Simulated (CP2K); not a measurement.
# P2 (diphosphorus): PM6

Aim: the vertical ionisation energy of P2 (diphosphorus) at PM6, from 2 runs. 

The results are computed with CP2K 2026.2.

5 further runs of the same task are left out: 5 that didn't finish.

**Experimental background.**

NIST CCCBDB quotes, for the gas: vertical ionisation energy 10.62 eV.

How close the calculation comes is told below.

## 1. The system as given

P2: 2 atoms, total charge 0, spin state singlet. SMILES: `P#P`. The bond length is the measured one.

Bond lengths: P1–P2 1.893 Å.

## 2. The energy at PM6

File molecule.inp:

```
&GLOBAL
 PROJECT_NAME molecule
 RUN_TYPE ENERGY
 PRINT_LEVEL MEDIUM
&END

&FORCE_EVAL
 METHOD Quickstep
 &DFT
  &QS
   METHOD PM6
   EPS_DEFAULT 1.0E-10
   &SE
    &COULOMB
     CUTOFF [angstrom] 50
     RC_RANGE [angstrom] 0
    &END
    &EXCHANGE
     CUTOFF [angstrom] 50
     RC_RANGE [angstrom] 0
    &END
   &END
  &END
  &POISSON
   PERIODIC NONE
   POISSON_SOLVER ANALYTIC
  &END
  &SCF
   SCF_GUESS ATOMIC
   EPS_SCF 1.0E-07
   MAX_SCF 50
   &OT
    MINIMIZER CG
    PRECONDITIONER FULL_SINGLE_INVERSE
   &END
   &OUTER_SCF
    EPS_SCF 1.0E-07
    MAX_SCF 5
   &END
  &END
  &PRINT
   &MOMENTS
    PERIODIC F
    REFERENCE COM
    MAX_MOMENT 1
   &END
   &MO_CUBES
    NLUMO 1
    NHOMO -1
    WRITE_CUBE F
   &END
   &HIRSHFELD OFF
   &END
  &END
 &END
 &SUBSYS
  &CELL
   ABC 12 12 13.9
   PERIODIC NONE
  &END
  &COORD
   P      6.000000     6.000000     6.003300
   P      6.000000     6.000000     7.896700
  &END
 &END
&END
```

Started as:

```
$ OMP_NUM_THREADS=1 cp2k.psmp molecule.inp > molecule.out
```

Output:

```text
CP2K| version string:                                       CP2K version 2026.2
[...]
 GLOBAL| Method name                                                        CP2K
[...]
 GLOBAL| Run type                                                         ENERGY
[...]
                             - Atoms:                                          2
[...]
                             - Spherical basis functions:                     18
[...]
 Number of electrons:                                                         10
[...]
     1 OT CG       0.80E-01    0.0     0.35501859        -9.1750199168 -9.18E+00
[...]
    12 OT CG       0.35E+00    0.0     0.00000004       -10.4419089570 -2.88E-13
  *** SCF run converged in    12 steps ***
  Core-core repulsion energy [eV]:                            157.88827693938575
  Core Hamiltonian energy [eV]:                              -462.49745868026963
  Two-electron integral energy [eV]:                           40.94077783166384
  Electronic energy [eV]:                                    -442.02706976443773
  Total energy [eV]:                                         -284.13879282505195
  Atomic reference energy [eV]:                               285.88991619546579
  Heat of formation [kcal/mol]:                                40.38186744243180
[...]
 SE_DIPOLE| Moment [Debye]          0.00000006      -0.00000001       0.00000044
 SE_DIPOLE| Derivative [a.u.]       0.00000000       0.00000000       0.00000000
 *** WARNING in qs_scf_post_se.F:140 :: Printing of MO cube files not ***
 *** implemented for Semi-Empirical method.                           ***
 ENERGY| Total FORCE_EVAL ( QS ) energy [hartree]            -10.441908957033499
[...]
```

Run time: 0.6 s. Hardware: 1 thread of Arm Neoverse V2, shared host.

## 3. The doublet cation, same level

File gas.inp:

```
&GLOBAL
 PROJECT gas
 RUN_TYPE ENERGY
 PRINT_LEVEL MEDIUM
&END

&FORCE_EVAL
 METHOD QS
 &DFT
  CHARGE 1
  MULTIPLICITY 2
  LSD T
  &QS
   METHOD PM6
   EPS_DEFAULT 1.0E-10
   &SE
    &COULOMB
     CUTOFF [angstrom] 50
     RC_RANGE [angstrom] 0
    &END
    &EXCHANGE
     CUTOFF [angstrom] 50
     RC_RANGE [angstrom] 0
    &END
   &END
  &END
  &POISSON
   PERIODIC NONE
   POISSON_SOLVER ANALYTIC
  &END
  ! SCF settings
  &SCF
   SCF_GUESS ATOMIC
   EPS_SCF 1.0E-07
   MAX_SCF 50
   &OT
    MINIMIZER CG
    PRECONDITIONER FULL_SINGLE_INVERSE
   &END
   &OUTER_SCF
    EPS_SCF 1.0E-07
    MAX_SCF 5
   &END
  &END
  ! extra output
  &PRINT
   &MOMENTS
    PERIODIC F
    REFERENCE COM
    MAX_MOMENT 1
   &END
   &MO_CUBES
    NLUMO 1
    NHOMO -1
    WRITE_CUBE F
   &END
   &HIRSHFELD OFF
   &END
  &END
 &END
 ! atoms, cell and kinds
 &SUBSYS
  ! box in angstrom
  &CELL
   ABC 12 12 13.9
   PERIODIC NONE
  &END
  &COORD
   P      6.000000     6.000000     6.003300
   P      6.000000     6.000000     7.896700
  &END
 &END
&END
```

Started as:

```
$ OMP_NUM_THREADS=1 cp2k.psmp gas.inp > gas.out
```

Output:

```text
CP2K| version string:                                       CP2K version 2026.2
[...]
 GLOBAL| Method name                                                        CP2K
[...]
 GLOBAL| Run type                                                         ENERGY
[...]
                             - Atoms:                                          2
[...]
                             - Spherical basis functions:                     18
[...]
 Number of electrons:                                                          5
[...]
     1 OT CG       0.80E-01    0.0     0.20397994        -8.7180538448 -8.72E+00
[...]
    20 OT CG       0.93E+00    0.0     0.00000005       -10.0579461483 -1.20E-12
  *** SCF run converged in    20 steps ***
  Core-core repulsion energy [eV]:                            157.88827693938575
  Core Hamiltonian energy [eV]:                              -420.24882739723665
  Two-electron integral energy [eV]:                          -22.66016598399480
  Electronic energy [eV]:                                    -431.57891038923407
  Total energy [eV]:                                         -273.69063344984835
  Atomic reference energy [eV]:                               285.88991619546579
  Heat of formation [kcal/mol]:                               281.32216555927391
[...]
 SE_DIPOLE| Moment [Debye]          0.00000102      -0.00000076       0.00000070
 SE_DIPOLE| Derivative [a.u.]       0.00000000       0.00000000       0.00000000
 *** WARNING in qs_scf_post_se.F:140 :: Printing of MO cube files not ***
 *** implemented for Semi-Empirical method.                           ***
 ENERGY| Total FORCE_EVAL ( QS ) energy [hartree]            -10.057946148295779
[...]
```

Wall time 1.1 s (1 thread of Arm Neoverse V2, shared host).

## 4. Results

Level: PM6.

| quantity | value |
| --- | --- |
| singlet P2: total energy | -10.44191 Eh |
| singlet P2: dipole moment | 0.00 D |
| singlet P2: heat of formation | 40.4 kcal/mol |
| doublet cation: total energy | -10.05795 Eh |
| doublet cation: heat of formation | 281.3 kcal/mol |
| vertical ionisation energy (to the doublet cation) | 10.448 eV |

The vertical ionisation energy comes to 10.45 eV (241 kcal/mol). The measured vertical value is 10.62 eV (NIST CCCBDB): this level is 0.17 eV (1.6 %) too low.
